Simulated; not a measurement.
A-type hexagonal La2O3, treated with r²SCAN (PAW).

Settings: plane-wave cutoff 560 eV, 12×12×6 k mesh (along the axes of the cell as run), Fermi–Dirac smearing 0.01 eV, scalar-relativistic PAW data made under PBE.

Shape and atoms are relaxed at each volume.

Pressure at four volumes; x = ln(V/16.431 Å³). One pressure is withheld.

```tsv
V (Å³/atom)	x	P (GPa)
15.774	-0.0408	5.10
16.431	0.0000	0.00
16.760	0.0198	-2.22
17.088	0.0392	?
```

Pass a parabola P(x) through the three rows shown, estimate the bulk modulus and its pressure derivative near zero pressure, and predict the withheld pressure.

Slopes between the rows: (0.00 − (5.10))/(0.0000 − (-0.0408)) = -125.00 and (-2.22 − (0.00))/(0.0198 − (0.0000)) = -112.12 GPa. Their difference over the span 0.0606 is c = 12.88/0.0606 = 212.5 GPa, so P(x) = 5.10 + (-125.00)(x − (-0.0408)) + 212.5 (x − (-0.0408))(x − (0.0000)). At the middle row B = −dP/dx = −[-125.00 + 212.5 × 0.0408] = 116.3 GPa, and B′ = dB/dP = 2c/B = 3.7. At x = 0.0392 the parabola gives -4.23 GPa; the run gives -4.24 GPa. The Birch–Murnaghan fit to the energies at all volumes has B0 = 116 GPa and B′ = 3.6.

Measured, for comparison: bulk modulus 113 GPa (300 K, not corrected to a static lattice; as tabulated in Santana et al. (2016), arXiv:1608.06321). Computed less measured: bulk modulus +2.7 %. A static lattice is as a rule a little smaller and stiffer than an uncorrected measurement, which can account for part of this in the bulk modulus.

Spin–orbit coupling is not included.

The program is a code for electronic structure.
